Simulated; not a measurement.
# CH7BO: single points with varied inputs, part 2 of 2

Gaussian basis; the settings change from run to run.

## Step 7: wPBEh/6-31G*

This run has charge +1, multiplicity 2, atoms shaken by 0.08 Å, a grid of angular degree 47, a point charge of -1.00 e beside it, relativity set to scalar, the search for lower states set to light.

Input file in.yaml:

```yaml
crystal:
  periodic: [false, false, false]
  atoms:
    - {symbol: B, position_ang: [-1.198567, 0.524440, -0.694200]}
    - {symbol: O, position_ang: [0.570601, 0.059621, -0.414279]}
    - {symbol: C, position_ang: [0.811222, -0.596373, 0.703175]}
    - {symbol: H, position_ang: [-1.633351, -0.723123, -0.688414]}
    - {symbol: H, position_ang: [-1.008562, 1.086551, -1.759446]}
    - {symbol: H, position_ang: [-1.356887, 1.233798, 0.229559]}
    - {symbol: H, position_ang: [1.084469, 0.813609, -0.644981]}
    - {symbol: H, position_ang: [0.238202, -1.467324, 0.867684]}
    - {symbol: H, position_ang: [0.566856, -0.133207, 1.541006]}
    - {symbol: H, position_ang: [2.034217, -0.793378, 0.998422]}
basis:
  gaussian: {orbitals: "6-31G*", final_grid: {core_spheres: 20, valence_spheres: 16, degree: 47}, point_charges: [{charge: -1.00, position_ang: [5.210, 0.967, 0.894]}]}
total_charge: 1
magnetization: {spin_polarized: true, initial_magnetization: 1}
hamiltonian: {xc: {name: wPBEh}, pseudopotentials: {relativity: scalar}}
scf: {lower_state_search: light}
output: {forces: true}
```

Started as:

```
$ dft run in.yaml --threads 4 --pin off --events-out ev --progress --plain --max-ram 10444MiB
```

Output (excerpt; [...] marks lines left out):

```text
Functional definition: wPBEh
  name "wPBEh"
  cite "Heyd, Scuseria & Ernzerhof, J. Chem. Phys. 118, 8207 (2003) doi:10.1063/1.1564060"
  cite "Krukau, Vydrov, Izmaylov & Scuseria, J. Chem. Phys. 125, 224106 (2006) doi:10.1063/1.2404663"
  cite "Heyd & Scuseria, J. Chem. Phys. 120, 7274 (2004) doi:10.1063/1.1668634"
  cite "Ernzerhof & Perdew, J. Chem. Phys. 109, 3313 (1998) doi:10.1063/1.476928"
  cite "Perdew, Burke & Ernzerhof, Phys. Rev. Lett. 77, 3865 (1996) doi:10.1103/PhysRevLett.77.3865"
  parent pbe
[...]
633 factors; integrals over basis functions are off by at most 9.6e-4 eV
100 factors; integrals over basis functions are off by at most 4.0e-7 eV
[...]
mean field -3861.80151122 eV, -141.9185879144 hartree, gradient 2.8e-6 eV, S^2 0.754723; 4 other end points of the search recorded, 0 dependent functions left out
[...]
Relativity: scalar
Atom 0 at    -1.198567     0.524440    -0.694200 Å, force     1.264550    -1.403720    -2.724072 eV/Å
Atom 1 at     0.570601     0.059621    -0.414279 Å, force    -3.370201     0.235719    -1.175755 eV/Å
Atom 2 at     0.811222    -0.596373     0.703175 Å, force     5.674141    -3.745101    -0.141659 eV/Å
Atom 3 at    -1.633351    -0.723123    -0.688414 Å, force    -0.128548     1.515777     0.268188 eV/Å
Atom 4 at    -1.008562     1.086551    -1.759446 Å, force    -0.351735    -0.654145     0.346534 eV/Å
Atom 5 at    -1.356887     1.233798     0.229559 Å, force    -0.248953    -0.087338     1.548753 eV/Å
Atom 6 at     1.084469     0.813609    -0.644981 Å, force     2.015956     1.484540    -0.322955 eV/Å
Atom 7 at     0.238202    -1.467324     0.867684 Å, force    -0.739339    -1.467296    -1.069777 eV/Å
Atom 8 at     0.566856    -0.133207     1.541006 Å, force    -0.853986     3.695270     4.537472 eV/Å
Atom 9 at     2.034217    -0.793378     0.998422 Å, force    -2.600911     0.602149    -1.182533 eV/Å
Dipole moment:     0.619721     0.064437     0.399970 e Å
```

Run time: 3.3 s. Hardware: 4 threads of Arm Neoverse V1, shared host.

Largest force 6.800 eV/Å, ⟨S²⟩ 0.755.

## Step 8: B3LYP5/cc-pVTZ-DK

Options: a point charge of 2.00 e beside it, high accuracy.

Input file in.yaml:

```yaml
crystal:
  periodic: [false, false, false]
  atoms:
    - {symbol: B, position_ang: [-1.054314, 0.432782, -0.686777]}
    - {symbol: O, position_ang: [0.530692, 0.048119, -0.485142]}
    - {symbol: C, position_ang: [0.837117, -0.595332, 0.757639]}
    - {symbol: H, position_ang: [-1.598140, -0.643776, -0.708932]}
    - {symbol: H, position_ang: [-1.045442, 1.029489, -1.736148]}
    - {symbol: H, position_ang: [-1.322675, 1.112557, 0.281825]}
    - {symbol: H, position_ang: [1.038548, 0.861712, -0.572533]}
    - {symbol: H, position_ang: [0.270751, -1.523046, 0.760839]}
    - {symbol: H, position_ang: [0.520325, 0.030041, 1.593941]}
    - {symbol: H, position_ang: [1.906338, -0.803647, 0.798290]}
basis:
  gaussian: {orbitals: cc-pVTZ-DK, point_charges: [{charge: 2.00, position_ang: [4.769, 0.818, -0.299]}]}
hamiltonian: {xc: {name: B3LYP5}}
accuracy: high
output: {forces: true}
```

The command is unchanged.

Output (excerpt; [...] marks lines left out):

```text
Functional definition: B3LYP5
  name "B3LYP5"
  cite "Stephens, Devlin, Chabalowski & Frisch, J. Phys. Chem. 98, 11623 (1994) doi:10.1021/j100096a001"
  cite "Becke, Phys. Rev. A 38, 3098 (1988) doi:10.1103/PhysRevA.38.3098"
  cite "Lee, Yang & Parr, Phys. Rev. B 37, 785 (1988) doi:10.1103/PhysRevB.37.785"
  cite "Vosko, Wilk & Nusair, Can. J. Phys. 58, 1200 (1980) doi:10.1139/p80-159"
[...]
3458 factors; integrals over basis functions are off by at most 3.1e-9 eV
[...]
mean field -3874.30408866 eV, -142.3780491605 hartree, gradient 2.5e-8 eV, S^2 0.000000; 0 other end points of the search recorded, 0 dependent functions left out
[...]
reference -3874.30412969 eV, -142.3780506683 hartree; 13, 13 occupied and 175, 175 virtual orbitals, 3458 factors
Total energy: -3874.30412969 eV, -142.3780506683 hartree
Relativity: scalar
Atom 0 at    -1.054314     0.432782    -0.686777 Å, force    -1.237022     0.278040    -0.174473 eV/Å
Atom 1 at     0.530692     0.048119    -0.485142 Å, force     1.012488    -0.127322    -0.325940 eV/Å
Atom 2 at     0.837117    -0.595332     0.757639 Å, force    -0.515693     0.026538     0.387245 eV/Å
Atom 3 at    -1.598140    -0.643776    -0.708932 Å, force     0.238843     0.142315     0.013524 eV/Å
Atom 4 at    -1.045442     1.029489    -1.736148 Å, force     0.149622    -0.099984     0.150075 eV/Å
Atom 5 at    -1.322675     1.112557     0.281825 Å, force     0.202562    -0.110112    -0.118009 eV/Å
Atom 6 at     1.038548     0.861712    -0.572533 Å, force    -0.522486     0.215192     0.002233 eV/Å
Atom 7 at     0.270751    -1.523046     0.760839 Å, force     0.129936    -0.025552     0.052048 eV/Å
Atom 8 at     0.520325     0.030041     1.593941 Å, force     0.027882    -0.064644     0.005169 eV/Å
Atom 9 at     1.906338    -0.803647     0.798290 Å, force     0.366646    -0.166111     0.029285 eV/Å
Dipole moment:     0.425817    -0.147765     0.396021 e Å
```

Run time: 10 s. Hardware: 4 threads of Arm Neoverse V1, shared host; peak memory 0.95 GiB.

Largest force 1.280 eV/Å, dipole 2.88 D.

## Step 9: SPW92/x2c-TZVPPall

Set apart from the defaults: atoms shaken by 0.08 Å, a grid of angular degree 47, a point charge of -1.00 e beside it, high accuracy.

Input file in.yaml:

```yaml
crystal:
  periodic: [false, false, false]
  atoms:
    - {symbol: B, position_ang: [-1.083962, 0.531458, -0.730489]}
    - {symbol: O, position_ang: [0.612025, 0.142056, -0.543143]}
    - {symbol: C, position_ang: [0.856182, -0.525268, 0.823762]}
    - {symbol: H, position_ang: [-1.556565, -0.440444, -0.599405]}
    - {symbol: H, position_ang: [-0.980461, 0.956607, -1.870426]}
    - {symbol: H, position_ang: [-1.351295, 1.067498, 0.206885]}
    - {symbol: H, position_ang: [1.052275, 0.850084, -0.585837]}
    - {symbol: H, position_ang: [0.198827, -1.545568, 0.865700]}
    - {symbol: H, position_ang: [0.495128, 0.277476, 1.587709]}
    - {symbol: H, position_ang: [1.902157, -0.679965, 0.815672]}
basis:
  gaussian: {orbitals: x2c-TZVPPall, final_grid: {core_spheres: 20, valence_spheres: 16, degree: 47}, point_charges: [{charge: -1.00, position_ang: [6.332, -0.813, -0.034]}]}
hamiltonian: {xc: {name: SPW92}}
accuracy: high
```

Same command.

Output:

```text
Functional definition: SPW92
  name "SPW92"
  cite "Dirac, Proc. Camb. Phil. Soc. 26, 376 (1930) doi:10.1017/S0305004100016108"
  cite "Slater, Phys. Rev. 81, 385 (1951) doi:10.1103/PhysRev.81.385"
  cite "Perdew & Wang, Phys. Rev. B 45, 13244 (1992) doi:10.1103/PhysRevB.45.13244"
  exchange = slater_x
  correlation = pw_c
3463 factors; integrals over basis functions are off by at most 3.8e-9 eV
mean field evaluation 1: about -3833.3474 eV, gradient 5.9e1 eV
mean field evaluation 2: about -3824.5275 eV, gradient 8.8e1 eV
mean field evaluation 4: about -3841.6683 eV, gradient 7.2e0 eV
mean field evaluation 8: about -3841.7670 eV, gradient 5.5e-1 eV
mean field evaluation 16: about -3841.7677 eV, gradient 1.9e-5 eV
mean field -3841.76774519 eV, -141.1823605920 hartree, gradient 1.7e-8 eV, S^2 0.000000; 0 other end points of the search recorded, 0 dependent functions left out
reference -3841.76774904 eV, -141.1823607336 hartree; 13, 13 occupied and 178, 178 virtual orbitals, 3463 factors
Total energy: -3841.76774904 eV, -141.1823607336 hartree
Relativity: scalar
```

Run time: 6 s. Hardware: 4 threads of Arm Neoverse V1, shared host; peak memory 0.86 GiB.

## Step 10: BCCD(T)/def2-SVPD

This run has multiplicity 3.

Input file in.yaml:

```yaml
crystal:
  periodic: [false, false, false]
  atoms:
    - {symbol: B, position_ang: [-1.054314, 0.432782, -0.686777]}
    - {symbol: O, position_ang: [0.530692, 0.048119, -0.485142]}
    - {symbol: C, position_ang: [0.837117, -0.595332, 0.757639]}
    - {symbol: H, position_ang: [-1.598140, -0.643776, -0.708932]}
    - {symbol: H, position_ang: [-1.045442, 1.029489, -1.736148]}
    - {symbol: H, position_ang: [-1.322675, 1.112557, 0.281825]}
    - {symbol: H, position_ang: [1.038548, 0.861712, -0.572533]}
    - {symbol: H, position_ang: [0.270751, -1.523046, 0.760839]}
    - {symbol: H, position_ang: [0.520325, 0.030041, 1.593941]}
    - {symbol: H, position_ang: [1.906338, -0.803647, 0.798290]}
basis:
  gaussian: {orbitals: def2-SVPD}
magnetization: {spin_polarized: true, initial_magnetization: 2}
hamiltonian: {xc: {name: HF}}
correlation: {method: bccd_t}
```

The command is unchanged.

Output (excerpt; [...] marks lines left out):

```text
Functional definition: HF
  name "HF"
  cite "Fock, Z. Phys. 61, 126 (1930) doi:10.1007/BF01340294"
  parent pbe
[...]
1175 factors; integrals over basis functions are off by at most 9.9e-4 eV
[...]
mean field -3839.15502275 eV, -141.0863448132 hartree, gradient 1.9e-6 eV, S^2 2.011534; 18 other end points of the search recorded, 0 dependent functions left out
determinant -3839.15502275 eV, -141.0863448132 hartree, with singles and doubles -3853.08767909 eV, -141.5983604899 hartree
determinant -3839.04140726 eV, -141.0821695209 hartree, with singles and doubles -3852.86561724 eV, -141.5901998676 hartree
determinant -3839.03756617 eV, -141.0820283635 hartree, with singles and doubles -3852.95026518 eV, -141.5933106217 hartree
determinant -3838.83142201 eV, -141.0744527056 hartree, with singles and doubles -3852.75288839 eV, -141.5860571587 hartree
[...]
determinant -3838.83142201 eV, -141.0744527056 hartree, with singles and doubles -3852.74183378 eV, -141.5856509092 hartree
determinant -3838.69923955 eV, -141.0695950897 hartree, with singles and doubles -3852.97876195 eV, -141.5943578589 hartree
determinant -3838.68228861 eV, -141.0689721540 hartree, with singles and doubles -3853.03275266 eV, -141.5963419809 hartree
3 core orbitals not correlated: weight in the atoms' cores, before any rotation towards them, 1.000 or more for the frozen orbitals, at most 0.000 for the correlated occupied ones
reference -3839.15502275 eV, -141.0863448132 hartree; 11, 9 occupied and 105, 107 virtual orbitals, 1175 factors
second order -12.68658930 eV of doubles, -0.00000000 eV of singles
cycle   1  -13.89243019 eV  change    6.1e-2 eV  update   3.4e-2
[...]
cycle  20  -13.90394936 eV  change   -1.7e-6 eV  update   1.0e-5
perturbative correction -0.54730571 eV, -0.0201131137 hartree
Total energy: -3853.60627781 eV, -141.6174186413 hartree
```

Run time: 3.4 min. Hardware: 4 threads of Arm Neoverse V1, shared host; peak memory 1.8 GiB.

⟨S²⟩ 2.012.

## Step 11: The runs in one table

```
             level  charge  multiplicity               geometry  functions  energy (eV)     time
     revPBE/6-31G*       0             1                 scaled         59    -3871.531    0.5 s
  wB97X/def2-TZVPP      -1             2                 shaken        191    -3862.883     49 s
HSE06/ANO-RCC-VTZP       0             1                relaxed        188    -3872.508    5.5 s
 wB97X/aug-cc-pVTZ      -1             2                relaxed        299    -3873.853  1.8 min
 wB97M-V/def2-TZVP       0             1                relaxed        135    -3873.034      3 s
      wPBEh/6-31G*       1             2   shaken, point charge         59    -3861.802    3.3 s
 B3LYP5/cc-pVTZ-DK       0             1  relaxed, point charge        188    -3874.304     10 s
SPW92/x2c-TZVPPall       0             1   shaken, point charge        191    -3841.768      6 s
 BCCD(T)/def2-SVPD       0             3                relaxed        119    -3853.606  3.4 min
```

## Step 12: Summary of results

What follows sums up all 2 parts.

| quantity | value |
| --- | --- |
| runs | 9 |
| quickest | revPBE/6-31G*, 0.5 s |
| slowest | BCCD(T)/def2-SVPD, 3.4 min |
| spread of total energies, same state and geometry | 0.5 eV |
| dipole, same state and geometry | 4.69 to 4.80 D |

In words: BCCD(T)/def2-SVPD took 408 times as long as revPBE/6-31G*. The jobs differ in tasks and options as well as level. At the PBE0-D4/def2-TZVP geometry and in the same state, runs without warnings or point charges leave forces up to 0.30 eV/Å (wB97M-V/def2-TZVP), against 3.1 eV/Å where the atoms were moved.
